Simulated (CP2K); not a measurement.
**SCl2O2 (sulfuryl chloride): PBE/TZV2P-MOLOPT-PBE-GTH (core potential)**

Aim: the vertical ionisation energy of SCl2O2 (sulfuryl chloride) at PBE/TZV2P-MOLOPT-PBE-GTH (core potential), from 2 runs. 

The calculation is run with CP2K 2026.2.

1 further run of the same task is left out (set aside as unsound or not needed).

**Measured values to compare with.**

From NIST CCCBDB, for the gas: dipole moment 1.81 D.

The results are compared with them further down.

### Step 1. The structure to begin with

The species is SCl2O2 (5 atoms), meant as a singlet with charge 0. As SMILES, `O=S(=O)(Cl)Cl`. The coordinates come from a PBE0-D4/def2-TZVP relaxation.

Bond lengths: O1–S2 1.415 Å, S2–O3 1.416 Å, S2–Cl4 2.013 Å, S2–Cl5 2.013 Å. Angles: O1–S2–O3 123.0°, O1–S2–Cl4 107.8°, O1–S2–Cl5 107.8°, O3–S2–Cl4 107.8°, O3–S2–Cl5 107.8°, Cl4–S2–Cl5 100.5°.

### Step 2. The energy at PBE/TZV2P-MOLOPT-PBE-GTH (core potential)

qs.inp

```
&GLOBAL
    PROJECT_NAME qs
    RUN_TYPE ENERGY
    PRINT_LEVEL MEDIUM
&END GLOBAL

&FORCE_EVAL
    METHOD QUICKSTEP
    &DFT
        BASIS_SET_FILE_NAME BASIS_MOLOPT_UZH
        POTENTIAL_FILE_NAME POTENTIAL_UZH
        &QS
            METHOD GPW
            EPS_DEFAULT 1.0E-10
        &END QS
        # plane-wave cutoff in Ry
        &MGRID
            CUTOFF 400
            REL_CUTOFF 50
            NGRIDS 4
        &END MGRID
        # cluster boundary conditions
        &POISSON
            PERIODIC NONE
            POISSON_SOLVER MULTIPOLE
        &END POISSON
        &SCF
            SCF_GUESS ATOMIC
            EPS_SCF 1.0E-06
            MAX_SCF 80
            ADDED_MOS 5
            &DIAGONALIZATION
                ALGORITHM STANDARD
            &END DIAGONALIZATION
            &MIXING
                METHOD BROYDEN_MIXING
                ALPHA 0.3
                NBUFFER 8
            &END MIXING
        &END SCF
        &XC
            &XC_FUNCTIONAL PBE
            &END XC_FUNCTIONAL
        &END XC
        # extra output
        &PRINT
            &MOMENTS
                PERIODIC F
                REFERENCE COM
                MAX_MOMENT 1
            &END MOMENTS
            &MO ON
                ENERGIES T
                OCCUPATION_NUMBERS T
                NDIGITS 6
                &EACH
                    QS_SCF 0
                &END EACH
                ADD_LAST NUMERIC
            &END MO
            &HIRSHFELD OFF
            &END HIRSHFELD
        &END PRINT
    &END DFT
    &SUBSYS
        # box in angstrom
        &CELL
            ABC 9.2 9.6 9.8
            PERIODIC NONE
        &END CELL
        &COORD
            O      0.866100     0.300300    -1.246600
            S     -0.068500     0.126800    -0.197800
            O     -1.381700     0.653700    -0.241000
            Cl    -0.209600    -1.845200     0.179900
            Cl     0.793700     0.764400     1.505600
        &END COORD
        &TOPOLOGY
            &CENTER_COORDINATES
            &END CENTER_COORDINATES
        &END TOPOLOGY
        &KIND O
            BASIS_SET TZV2P-MOLOPT-PBE-GTH-q6
            POTENTIAL GTH-PBE-q6
        &END KIND
        &KIND S
            BASIS_SET TZV2P-MOLOPT-PBE-GTH-q6
            POTENTIAL GTH-PBE-q6
        &END KIND
        &KIND Cl
            BASIS_SET TZV2P-MOLOPT-PBE-GTH-q7
            POTENTIAL GTH-PBE-q7
        &END KIND
    &END SUBSYS
&END FORCE_EVAL
```

The run is started by

```sh
$ OMP_NUM_THREADS=1 cp2k.psmp -i qs.inp -o qs.out
```

Log:

```text
CP2K| version string:                                       CP2K version 2026.2
[...]
 GLOBAL| Method name                                                        CP2K
[...]
 GLOBAL| Run type                                                         ENERGY
[...]
 DFT| Spin restricted Kohn-Sham (RKS) calculation                            RKS
 DFT| Multiplicity                                                             1
[...]
 DFT| Charge                                                                   0
[...]
 FUNCTIONAL| PBE:
 QS| Method:                                                                 GPW
[...]
 QS| Density cutoff [a.u.]:                                                200.0
[...]
 QS| Relative density cutoff [a.u.]:                                        25.0
[...]
                             - Atoms:                                          5
[...]
                             - Spherical basis functions:                    145
[...]
 Number of electrons:                                                         32
[...]
     1 NoMix/Diag. 0.30E+00    1.0     0.83513860       -72.5871013291 -7.26E+01
[...]
    18 Broy./Diag. 0.30E+00    1.3     0.00000097       -72.2084439911 -7.69E-06
  *** SCF run converged in    18 steps ***
[...]
  Overlap energy of the core charge distribution:               0.00000100491452
  Self energy of the core charge distribution:               -174.65962312622938
  Core Hamiltonian energy:                                     44.86309909614059
  Hartree energy:                                              72.77891017314357
  Exchange-correlation energy:                                -15.19083113911480
  Total energy:                                               -72.20844399114550
[...]
                     Mulliken Population Analysis
 #  Atom  Element  Kind  Atomic population                           Net charge
       1     O        1          6.317451                             -0.317451
       2     S        2          5.236938                              0.763062
       3     O        1          6.317215                             -0.317215
       4     Cl       3          7.063890                             -0.063890
       5     Cl       3          7.064506                             -0.064506
 # Total charge                             32.000000                 -0.000000
[...]
  Dipole moment [Debye]
    X=  0.4679744E+00 Y= -0.8922053E+00 Z=  0.1359913E+01  Total=      1.6924518
 ENERGY| Total FORCE_EVAL ( QS ) energy [hartree]            -72.208443991145501
[...]
```

Run time: 22 s. Hardware: 1 thread of Arm Neoverse V1, shared host; peak memory 1.3 GiB.

### Step 3. The doublet cation

molecule.xyz

```xyz
5

O      0.866100     0.300300    -1.246600
S     -0.068500     0.126800    -0.197800
O     -1.381700     0.653700    -0.241000
Cl    -0.209600    -1.845200     0.179900
Cl     0.793700     0.764400     1.505600
```

calc.inp

```
&FORCE_EVAL
  METHOD QUICKSTEP
  &DFT
    BASIS_SET_FILE_NAME BASIS_MOLOPT_UZH
    POTENTIAL_FILE_NAME POTENTIAL_UZH
    CHARGE 1
    MULTIPLICITY 2
    UNRESTRICTED_KOHN_SHAM T
    &QS
      METHOD GPW
      EPS_DEFAULT 1.0E-10
    &END QS
    &MGRID
      CUTOFF 400
      REL_CUTOFF 50
      NGRIDS 4
    &END MGRID
    &POISSON
      PERIODIC NONE
      POISSON_SOLVER MULTIPOLE
    &END POISSON
    &SCF
      SCF_GUESS ATOMIC
      EPS_SCF 1.0E-06
      MAX_SCF 40
      &OT ON
        MINIMIZER DIIS
        PRECONDITIONER FULL_ALL
      &END OT
      &OUTER_SCF
        EPS_SCF 1.0E-06
        MAX_SCF 5
      &END OUTER_SCF
    &END SCF
    &XC
      &XC_FUNCTIONAL PBE
      &END XC_FUNCTIONAL
    &END XC
    &PRINT
      &MOMENTS
        PERIODIC F
        REFERENCE COM
        MAX_MOMENT 1
      &END MOMENTS
      &MO_CUBES
        NLUMO 1
        NHOMO -1
        WRITE_CUBE F
      &END MO_CUBES
      &HIRSHFELD OFF
      &END HIRSHFELD
    &END PRINT
  &END DFT
  &SUBSYS
    &CELL
      ABC [angstrom] 9.2 9.6 9.8
      PERIODIC NONE
    &END CELL
    &TOPOLOGY
      COORD_FILE_NAME molecule.xyz
      COORD_FILE_FORMAT XYZ
      &CENTER_COORDINATES
      &END CENTER_COORDINATES
    &END TOPOLOGY
    &KIND O
      BASIS_SET TZV2P-MOLOPT-PBE-GTH-q6
      POTENTIAL GTH-PBE-q6
    &END KIND
    &KIND S
      BASIS_SET TZV2P-MOLOPT-PBE-GTH-q6
      POTENTIAL GTH-PBE-q6
    &END KIND
    &KIND Cl
      BASIS_SET TZV2P-MOLOPT-PBE-GTH-q7
      POTENTIAL GTH-PBE-q7
    &END KIND
  &END SUBSYS
&END FORCE_EVAL

&GLOBAL
  PROJECT_NAME calc
  RUN_TYPE ENERGY
  PRINT_LEVEL MEDIUM
&END GLOBAL
```

The run is started by

```sh
$ OMP_NUM_THREADS=1 cp2k.psmp -i calc.inp -o calc.out
```

Log, cut to the lines that bear on the results:

```text
CP2K| version string:                                       CP2K version 2026.2
[...]
 GLOBAL| Method name                                                        CP2K
[...]
 GLOBAL| Run type                                                         ENERGY
[...]
 DFT| Spin unrestricted (spin-polarized) Kohn-Sham calculation               UKS
 DFT| Multiplicity                                                             2
[...]
 DFT| Charge                                                                   1
[...]
 FUNCTIONAL| PBE:
 QS| Method:                                                                 GPW
[...]
 QS| Density cutoff [a.u.]:                                                200.0
[...]
 QS| Relative density cutoff [a.u.]:                                        25.0
[...]
                             - Atoms:                                          5
[...]
                             - Spherical basis functions:                    145
[...]
 Number of electrons:                                                         16
[...]
     1 OT DIIS     0.15E+00    1.6     0.05863982       -68.7098766183 -6.87E+01
[...]
    26 OT DIIS     0.15E+00    1.9     0.00000052       -71.7886481522 -9.72E-10
  *** SCF run converged in    26 steps ***
[...]
  Overlap energy of the core charge distribution:               0.00000100491452
  Self energy of the core charge distribution:               -174.65962312622938
  Core Hamiltonian energy:                                     44.41961062362346
  Hartree energy:                                              73.26347901237088
  Exchange-correlation energy:                                -14.81211566685134
  Total energy:                                               -71.78864815217186
[...]
                     Mulliken Population Analysis
 #  Atom  Element  Kind  Atomic population (alpha,beta) Net charge  Spin moment
       1     O        1         3.206901     2.930433    -0.137334     0.276468
       2     S        2         2.594025     2.636914     0.769061    -0.042888
       3     O        1         3.207051     2.929745    -0.136796     0.277306
       4     Cl       3         3.496532     3.250162     0.253306     0.246370
[...]
  Dipole moment [Debye]
    X=  0.4494900E+00 Y= -0.8746219E+00 Z=  0.1321101E+01  Total=      1.6469100
[...]
 HOMO - LUMO gap [eV] :    0.085801
 ENERGY| Total FORCE_EVAL ( QS ) energy [hartree]            -71.788648152171859
[...]
```

Run time: 2 min. Hardware: 1 thread of Arm Neoverse V1, shared host; peak memory 0.92 GiB.

### Step 4. Outcome

Level: PBE/TZV2P-MOLOPT-PBE-GTH (core potential).

| quantity | value |
| --- | --- |
| singlet SCl2O2: total energy | -72.20844 Eh |
| singlet SCl2O2: dipole moment | 1.69 D |
| singlet SCl2O2: HOMO energy | -8.27 eV |
| singlet SCl2O2: LUMO energy | -3.92 eV |
| singlet SCl2O2: HOMO–LUMO gap | 4.34 eV |
| doublet cation: total energy | -71.78865 Eh |
| doublet cation: HOMO energy (highest over α and β) | -14.66 eV |
| doublet cation: LUMO energy (lowest over α and β) | -14.58 eV |
| doublet cation: ⟨S²⟩ | 0.754 |
| vertical ionisation energy (to the doublet cation) | 11.423 eV |

Removing an electron at fixed nuclei costs 11.42 eV (263 kcal/mol). The negative HOMO energy of the first species, 8.27 eV, lies 3.16 eV below that difference. At PBE/TZV2P-MOLOPT-PBE-GTH: Experiment gives 1.81 D for the dipole moment (NIST CCCBDB), so the computed value is 0.12 D (6 %) too low.
